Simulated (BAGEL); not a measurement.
# N2O (nitrous oxide): HF/x2c-SVPall (DC, density fitting with svp-jkfit)

Aim: the energy change on altering one bond length of N2O (nitrous oxide) at HF/x2c-SVPall (DC, density fitting with svp-jkfit), from 2 runs. 

The calculation is run with BAGEL 1.2.2.

6 further runs of the same task are left out: 2 that didn't finish, 4 set aside as unsound or not needed.

**Experimental background.**

NIST CCCBDB quotes, for the gas: dipole moment 0.17 D.

The results are compared with them further down.

## (1) The molecule

N2O has 3 atoms, charge 0, and is taken as a singlet. SMILES: `N#[N+][O-]`. The coordinates come from a PBE0-D4/def2-TZVP relaxation.

Bond lengths: N1–N2 1.118 Å, N2–O3 1.174 Å. Angles: N1–N2–O3 180.0°.

## (2) Energy and forces at HF/x2c-SVPall (DC, density fitting with svp-jkfit)

input.json reads:

```json
{ "bagel": [

{
  "title": "molecule",
  "basis": "x2c-svpall.json",
  "df_basis": "svp-jkfit",
  "geometry": [
    { "atom": "N", "xyz": [    -0.96697286,     1.89218277,    -0.31728502 ] },
    { "atom": "N", "xyz": [    -0.01587370,     0.03118048,    -0.00529123 ] },
    { "atom": "O", "xyz": [     0.98284656,    -1.92336325,     0.32257625 ] }
  ]
},

{ "title": "hf", "charge": 0 },

{
  "title": "force",
  "method": [
    { "title": "dhf", "charge": 0, "gaunt": "false", "breit": "false" }
  ]
}

]}
```

The basis set x2c-SVPall is read from a file made from the Basis Set Exchange's data (not shown).

Command:

```sh
$ BAGEL_NUM_THREADS=1 BAGEL input.json > input.out
```

The log of the run:

```text
* using 1 threads per process

  ===============================================================
  ===============================================================

  *** Geometry ***

  { "atom" : "N", "xyz" : [     -0.966973,      1.892183,     -0.317285 ] },
  { "atom" : "N", "xyz" : [     -0.015874,      0.031180,     -0.005291 ] },
  { "atom" : "O", "xyz" : [      0.982847,     -1.923363,      0.322576 ] },

  Number of auxiliary basis functions:      231

  Since a DF basis is specified, we compute 2- and 3-index integrals:
    o Being stored without compression. Storage requirement is 0.003 GB

  Number of basis functions:       42
  Number of electrons      :       22

    * METHOD: MOLECULE                             0.03

  *** RHF ***

  === Nuclear Repulsion ===
    61.3478616975

      * DIIS with orbital gradients will be used.

  === RHF iteration (x2c-svpall.json) ===
      0       -183.44621365          0.02668716           0.01
      1       -183.48843938          0.01909814           0.01
      2       -183.52549087          0.00215642           0.01
      3       -183.52638157          0.00047738           0.01
      4       -183.52643168          0.00042135           0.01
      5       -183.52645330          0.00009036           0.01
      6       -183.52645609          0.00004217           0.01
      7       -183.52645637          0.00001314           0.01
      8       -183.52645639          0.00000692           0.01
      9       -183.52645640          0.00000121           0.01
     10       -183.52645640          0.00000093           0.01
     11       -183.52645640          0.00000028           0.01
     12       -183.52645640          0.00000005           0.01
     13       -183.52645640          0.00000001           0.01
     14       -183.52645640          0.00000000           0.01
    * SCF iteration converged.

    * Permanent dipole moment:
           (    0.111312,    -0.217908,     0.036588) a.u.

    * METHOD: HF                                   0.12

  The gradients will be computed analytically.
  *** Geometry (Relativistic) ***

  *** Dirac HF ***

  === Nuclear Repulsion ===
    61.3478616975

      * DIIS with orbital gradients will be used.

  === Dirac RHF iteration (x2c-svpall.json, RKB) ===
imaginary part of energy is nonzero!! Perhaps Fock is not Hermite for some reasons -2.165055495e-12
      0       -183.64471861          0.00006854           0.51
imaginary part of energy is nonzero!! Perhaps Fock is not Hermite for some reasons 2.995120333e-12
      1       -183.64471991          0.00001177           0.51
      2       -183.64472030          0.00001159           0.57
imaginary part of energy is nonzero!! Perhaps Fock is not Hermite for some reasons -6.229250588e-12
      3       -183.64472087          0.00000241           0.46
imaginary part of energy is nonzero!! Perhaps Fock is not Hermite for some reasons -1.309541078e-12
      4       -183.64472096          0.00000128           0.56
imaginary part of energy is nonzero!! Perhaps Fock is not Hermite for some reasons 1.59349625e-12
      5       -183.64472098          0.00000060           0.46
      6       -183.64472099          0.00000035           0.45
imaginary part of energy is nonzero!! Perhaps Fock is not Hermite for some reasons 4.135550097e-12
      7       -183.64472099          0.00000022           0.47
imaginary part of energy is nonzero!! Perhaps Fock is not Hermite for some reasons -1.775789578e-12
      8       -183.64472100          0.00000011           0.45
imaginary part of energy is nonzero!! Perhaps Fock is not Hermite for some reasons 2.648827548e-12
      9       -183.64472100          0.00000007           0.45
imaginary part of energy is nonzero!! Perhaps Fock is not Hermite for some reasons -2.765463382e-12
     10       -183.64472100          0.00000004           0.44
imaginary part of energy is nonzero!! Perhaps Fock is not Hermite for some reasons 4.043625806e-12
     11       -183.64472100          0.00000002           0.43
imaginary part of energy is nonzero!! Perhaps Fock is not Hermite for some reasons -3.026216186e-12
     12       -183.64472100          0.00000000           0.43
    * SCF iteration converged.

    * Permanent dipole moment: Dirac Hartree-Fock
           (    0.110526,    -0.216370,     0.036330) a.u.

  * Nuclear energy gradient

    o Atom   0
        x         -0.0414625375
        y          0.0811156266
        z         -0.0135917319
    o Atom   1
        x          0.0309411374
        y         -0.0605118646
        z          0.0101287057
    o Atom   2
        x          0.0105214002
        y         -0.0206037620
        z          0.0034630262
  * Gradient computed with                              1.47

    * METHOD: FORCE                                8.39

  ===============================================================
```

Wall time 9.9 s (1 thread of Intel Xeon Platinum 8488C (Sapphire Rapids), shared host); peak memory 0.27 GiB.

## (3) The distorted shape at the same level

job.json reads:

```json
{ "bagel" : [

{
  "title" : "molecule",
  "basis" : "x2c-svpall.json",
  "df_basis" : "svp-jkfit",
  "angstrom" : false,
  "geometry" : [
    { "atom" : "N", "xyz" : [    -0.86714241,     1.69680965,    -0.28451150 ] },
    { "atom" : "N", "xyz" : [     0.08395675,    -0.16419263,     0.02748229 ] },
    { "atom" : "O", "xyz" : [     0.98284656,    -1.92336325,     0.32257625 ] }
  ]
},

{
  "title" : "hf",
  "charge" : 0
},

{
  "title" : "force",
  "method" : [
    {
      "title" : "dhf",
      "charge" : 0,
      "gaunt" : false,
      "breit" : false
    }
  ]
}

]}
```

The basis set x2c-SVPall is read from a file made from the Basis Set Exchange's data (not shown).

Command:

```sh
$ BAGEL_NUM_THREADS=1 BAGEL job.json > job.out
```

The log of the run:

```text
* using 1 threads per process

  ===============================================================
  ===============================================================

  *** Geometry ***

  { "atom" : "N", "xyz" : [     -0.867142,      1.696810,     -0.284511 ] },
  { "atom" : "N", "xyz" : [      0.083957,     -0.164193,      0.027482 ] },
  { "atom" : "O", "xyz" : [      0.982847,     -1.923363,      0.322576 ] },

  Number of auxiliary basis functions:      231

  Since a DF basis is specified, we compute 2- and 3-index integrals:
    o Being stored without compression. Storage requirement is 0.003 GB

  Number of basis functions:       42
  Number of electrons      :       22

    * METHOD: MOLECULE                             0.03

  *** RHF ***

  === Nuclear Repulsion ===
    64.8478601529

      * DIIS with orbital gradients will be used.

  === RHF iteration (x2c-svpall.json) ===
      0       -183.43234487          0.02443331           0.01
      1       -183.47732790          0.01616556           0.01
      2       -183.50219782          0.00218978           0.01
      3       -183.50269971          0.00158665           0.01
      4       -183.50301257          0.00017311           0.01
      5       -183.50301859          0.00009283           0.01
      6       -183.50302001          0.00002521           0.01
      7       -183.50302011          0.00000919           0.01
      8       -183.50302012          0.00000299           0.01
      9       -183.50302012          0.00000089           0.01
     10       -183.50302012          0.00000036           0.01
     11       -183.50302012          0.00000004           0.02
     12       -183.50302012          0.00000001           0.01
     13       -183.50302012          0.00000000           0.01
    * SCF iteration converged.

    * Permanent dipole moment:
           (   -0.090853,     0.177699,    -0.029753) a.u.

    * METHOD: HF                                   0.19

  The gradients will be computed analytically.
  *** Geometry (Relativistic) ***

  *** Dirac HF ***

  === Nuclear Repulsion ===
    64.8478601529

      * DIIS with orbital gradients will be used.

  === Dirac RHF iteration (x2c-svpall.json, RKB) ===
      0       -183.62124149          0.00006845           0.50
      1       -183.62124249          0.00001170           0.53
imaginary part of energy is nonzero!! Perhaps Fock is not Hermite for some reasons 1.586009837e-12
      2       -183.62124278          0.00001092           0.51
imaginary part of energy is nonzero!! Perhaps Fock is not Hermite for some reasons -2.791569086e-12
      3       -183.62124328          0.00000204           0.44
      4       -183.62124333          0.00000100           0.44
imaginary part of energy is nonzero!! Perhaps Fock is not Hermite for some reasons -1.580980196e-12
      5       -183.62124334          0.00000048           0.44
imaginary part of energy is nonzero!! Perhaps Fock is not Hermite for some reasons 2.114667897e-12
      6       -183.62124335          0.00000030           0.45
imaginary part of energy is nonzero!! Perhaps Fock is not Hermite for some reasons 1.333318067e-11
      7       -183.62124335          0.00000017           0.44
imaginary part of energy is nonzero!! Perhaps Fock is not Hermite for some reasons 1.225101163e-12
      8       -183.62124335          0.00000007           0.44
imaginary part of energy is nonzero!! Perhaps Fock is not Hermite for some reasons 2.488981453e-12
      9       -183.62124335          0.00000003           0.44
imaginary part of energy is nonzero!! Perhaps Fock is not Hermite for some reasons -4.311313323e-12
     10       -183.62124335          0.00000002           0.44
     11       -183.62124335          0.00000001           0.44
    * SCF iteration converged.

    * Permanent dipole moment: Dirac Hartree-Fock
           (   -0.091180,     0.178338,    -0.029860) a.u.

  * Nuclear energy gradient

    o Atom   0
        x         -0.0251808565
        y          0.0492531277
        z         -0.0082477486
    o Atom   1
        x          0.1526121541
        y         -0.2986233931
        z          0.0500686278
    o Atom   2
        x         -0.1274312976
        y          0.2493702654
        z         -0.0418208792
  * Gradient computed with                              1.50

    * METHOD: FORCE                                7.79

  ===============================================================
```

It took 9.6 s on 1 thread of Intel Xeon Platinum 8488C (Sapphire Rapids), shared host; peak memory 0.27 GiB.

## (4) What came out

At HF/x2c-SVPall (DC, density fitting with svp-jkfit):

| quantity | value |
| --- | --- |
| first shape: total energy | -183.64472 Eh |
| first shape: dipole moment | 0.62 D |
| first shape: largest force on an atom | 4.736 eV/Å |
| distorted shape: total energy | -183.62124 Eh |
| distorted shape: dipole moment | 0.51 D |
| distorted shape: largest force on an atom | 17.436 eV/Å |
| energy change with the N2–O3 bond shortened from 1.174 to 1.057 Å | 0.639 eV |

What this shows: With the N2–O3 bond shortened from 1.174 to 1.057 Å the energy rises by 0.64 eV (61.6 kJ/mol). The first shape isn't relaxed at this level, so the change isn't measured from a minimum. The largest force (first shape) is 4.74 eV/Å: the shape isn't a stationary point for this species at this level. The measured dipole moment is 0.17 D (NIST CCCBDB); the computed value is 0.45 D (267 %) too high.
